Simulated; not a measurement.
According to the unnamed program at the r²SCAN level (PAW), Zn in the hcp (Mg type) structure (P6_3/mmc) relaxes to a = 2.596 Å, c = 4.978 Å.

Electronic character: metallic (no gap).

The bulk modulus is 69.2 GPa. The relaxed-ion elastic constants in GPa are C11 = 220, C12 = 51.2, C13 = 53.6, C33 = 65.0, C44 = 41.5. The elastic constants imply a Debye temperature near 348 K. The highest mode at Γ lies at 128 cm⁻¹.

Measured, for comparison: V (Å³/atom) 14.86 [static lattice; 0 K; as given in K. Lejaeghere, V. Van Speybroeck, G. Van Oost et al., Critical reviews in solid state and materials sciences (2013), arXiv:1204.2733] against 14.53; B₀ (GPa) 69.7 [static lattice; 0 K; as given in Vázquez-Parga, Fernández-Martínez, Viñes, J. Chem. Theory Comput. (2023), doi:10.1021/acs.jctc.3c00612] against 69.2; C11 (GPa) 177 [0 K or low temperature; 0 K; as given in Musanna Galib, Okan K. Orhan, Mauricio Ponga, The Journal of Physical Chemistry C (2023), arXiv:2209.08184] against 220. The calculation is for a static lattice.

The r²SCAN relaxation kept the symmetry of its start; of distortions, only those at the zone centre were tested. As this level gives no gap, shear constants depend on the k-mesh and smearing (Fermi–Dirac, 0.1 eV here). As this level gives no gap, phonon frequencies hold no LO–TO term and depend on the k-mesh and smearing (Fermi–Dirac, 0.1 eV here). Axis ratios of metals converge slowly with the k-mesh, so a and c are less sure than the volume.

Potentials: the earlier of the program's two PAW sets. The files were generated under PBE; for other functionals the program regenerates the frozen cores, and for LDA and PBEsol the local potential too.
